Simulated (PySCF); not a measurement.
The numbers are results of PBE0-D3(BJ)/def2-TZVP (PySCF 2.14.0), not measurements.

```python
import json, numpy as np
from pyscf import gto, dft
from fastk import lowrank_exchange
atoms = """
C      1.915407    -0.551364    -0.006382
C      0.760178    -0.208560    -0.558294
C     -0.585370    -0.446707     0.041162
C     -1.360746     0.846895     0.263728
H      1.953947    -1.058024     0.953415
H      2.862258    -0.342806    -0.490809
H      0.767022     0.302387    -1.520678
H     -1.164102    -1.097481    -0.625826
H     -0.473225    -0.987041     0.985966
H     -2.353118     0.646481     0.673575
H     -1.490957     1.393269    -0.674191
H     -0.831291     1.502950     0.958332
"""
def scf(charge, spin, dm0=None):
    mol = gto.M(atom=atoms, basis='def2-tzvp', ecp={}, charge=charge, spin=spin, verbose=4, max_memory=1680)
    mf = dft.KS(mol, xc='pbe0').density_fit(auxbasis="def2-universal-jkfit")
    mf.disp = 'd3bj'
    mf.grids.level = 3
    mf.conv_tol = 1e-8
    mf.max_cycle = 60
    mf.kernel(dm0)
    if not mf.converged:
        mf = mf.newton().run(mf.mo_coeff, mf.mo_occ).undo_soscf()
    return mf
mf = scf(0, 0)
lowrank_exchange(mf)  # same exchange matrices as the stock routine, built faster for response steps
e, occ = np.ravel(mf.mo_energy), np.ravel(mf.mo_occ)
ev = 27.211386245988
occupied, empty = np.sort(e[occ > 0]) * ev, np.sort(e[occ == 0]) * ev
print("highest occupied levels (eV):", np.round(occupied[-6:], 3))
print("lowest empty levels (eV):", np.round(empty[:6], 3))
res = dict(converged=bool(mf.converged), energy=mf.e_tot, dispersion=float(mf.get_dispersion()) if mf.do_disp() else 0.0, nlc=bool(mf.do_nlc()), nao=mf.mol.nao, cycles=mf.cycles,
           occupied=occupied[-8:].tolist(), empty=empty[:8].tolist(), dipole=mf.dip_moment().tolist(), s2=float(mf.spin_square()[0]),
           mulliken=mf.mulliken_pop(verbose=3)[1].tolist(), meta_lowdin=mf.mulliken_meta(verbose=3)[1].tolist())
mf.grids = dft.gen_grid.Grids(mf.mol).set(level=1).build()  # coarser grid for the response steps
res["stable_to_uks"] = bool(mf.stability(internal=False, external=True, return_status=True)[3])
json.dump(res, open("result.json", "w"))
```

Output (fastk is a local helper that only speeds up exchange builds; the second block of atomic charges is the meta-Löwdin one):

```
nuclear repulsion = 117.581499887098
number of shells = 76
number of NR pGTOs = 248
number of NR cGTOs = 172
basis = def2-tzvp
ecp = {}

******** <class 'pyscf.df.df_jk.DFRKS'> ********
method = DFRKS
initial guess = minao
damping factor = 0
level_shift factor = 0
DIIS = <class 'pyscf.scf.diis.CDIIS'>
diis_start_cycle = 1
diis_space = 8
diis_damp = 0
SCF conv_tol = 1e-08
SCF conv_tol_grad = None
SCF max_cycles = 60
direct_scf = False
XC library pyscf.dft.libxc version 7.1.2
    S. Lehtola, C. Steigemann, M. J. T. Oliveira, and M. A. L. Marques,  SoftwareX 7, 1–5 (2018)
XC functionals = pbe0
    C. Adamo and V. Barone,  J. Chem. Phys. 110, 6158 (1999)
    M. Ernzerhof and G. E. Scuseria,  J. Chem. Phys. 110, 5029 (1999)
radial grids:
    Treutler-Ahlrichs [JCP 102, 346 (1995); DOI:10.1063/1.469408] (M4) radial grids

becke partition: Becke, JCP 88, 2547 (1988); DOI:10.1063/1.454033
grids dens level: 3
symmetrized grids: False
small_rho_cutoff = 0
Initial guess from minao.
tot grids = 134936
******** <class 'pyscf.df.df.DF'> ********
auxbasis = def2-universal-jkfit
Calc dispersion correction with DFTD3.
Parameters: xc=pbe0, version=d3bj, atm=False
init E= -157.251239087733
  HOMO = -0.313668038778953  LUMO = -0.070115288566285  gap/eV = 6.62741
cycle= 1 E= -157.043411066051  delta_E= 0.208  |g|= 0.368  |ddm|=  2.3
  HOMO = -0.207833268120694  LUMO = 0.0584657259514567  gap/eV = 7.24636
cycle= 2 E= -157.040135567933  delta_E= 0.00328  |g|= 0.391  |ddm|= 0.582
  HOMO = -0.271262741846449  LUMO = 0.0134556326254263  gap/eV = 7.74758
cycle= 3 E= -157.08052806856  delta_E= -0.0404  |g|= 0.0241  |ddm|= 0.325
  HOMO = -0.271391317391462  LUMO = 0.0142413030025139  gap/eV = 7.77246
cycle= 4 E= -157.080543709731  delta_E= -1.56e-05  |g|= 0.0226  |ddm|= 0.0307
  HOMO = -0.27089316230127  LUMO = 0.0144103950075625  gap/eV = 7.76351
cycle= 5 E= -157.080667134231  delta_E= -0.000123  |g|= 0.00504  |ddm|= 0.016
  HOMO = -0.270864664337871  LUMO = 0.0144500379296417  gap/eV = 7.76381
cycle= 6 E= -157.080673455719  delta_E= -6.32e-06  |g|= 0.000873  |ddm|= 0.00381
  HOMO = -0.270940221844956  LUMO = 0.0143850573063666  gap/eV = 7.76410
cycle= 7 E= -157.080673625787  delta_E= -1.7e-07  |g|= 0.000258  |ddm|= 0.000774
  HOMO = -0.27091279856409  LUMO = 0.0144105270225303  gap/eV = 7.76404
cycle= 8 E= -157.080673641374  delta_E= -1.56e-08  |g|= 4.81e-05  |ddm|= 0.000198
  HOMO = -0.270914991350857  LUMO = 0.014409245744659  gap/eV = 7.76407
cycle= 9 E= -157.080673641989  delta_E= -6.15e-10  |g|= 5.81e-06  |ddm|= 5.46e-05
  HOMO = -0.270914496580811  LUMO = 0.0144096087366421  gap/eV = 7.76406
Extra cycle  E= -157.080673641989  delta_E= 9.09e-13  |g|= 6.59e-06  |ddm|= 8.61e-06
converged SCF energy = -157.080673641989
highest occupied levels (eV): [-11.937 -10.706 -10.506  -9.587  -9.366  -7.372]
lowest empty levels (eV): [0.392 1.552 2.22  2.421 2.81  3.489]
Calc dispersion correction with DFTD3.
Parameters: xc=pbe0, version=d3bj, atm=False
Dipole moment(X, Y, Z, Debye): -0.41173,  0.03920, -0.01479
 ** Mulliken atomic charges  **
charge of    0C =     -0.28650
charge of    1C =     -0.12604
charge of    2C =     -0.13251
charge of    3C =     -0.37147
charge of    4H =      0.11751
charge of    5H =      0.12415
charge of    6H =      0.10761
charge of    7H =      0.10583
charge of    8H =      0.09934
charge of    9H =      0.12329
charge of   10H =      0.11556
charge of   11H =      0.12324
 ** Mulliken atomic charges  **
charge of    0C =     -0.28217
charge of    1C =     -0.09482
charge of    2C =     -0.19721
charge of    3C =     -0.33959
charge of    4H =      0.11540
charge of    5H =      0.12246
charge of    6H =      0.10995
charge of    7H =      0.11542
charge of    8H =      0.10876
charge of    9H =      0.11510
charge of   10H =      0.11126
charge of   11H =      0.11545
tot grids = 40496
rhf_real2complex: lowest eigs of H = [0.21764578 0.2815001  0.28616535]
<class 'pyscf.df.df_jk.DFRKS'> wavefunction is stable in the real -> complex stability analysis
rhf_external: lowest eigs of H = [0.09536794 0.25918437 0.27022372]
<class 'pyscf.df.df_jk.DFRKS'> wavefunction is stable in the RHF/RKS -> UHF/UKS stability analysis
```

Cost: about 40 core-seconds (a rough figure).
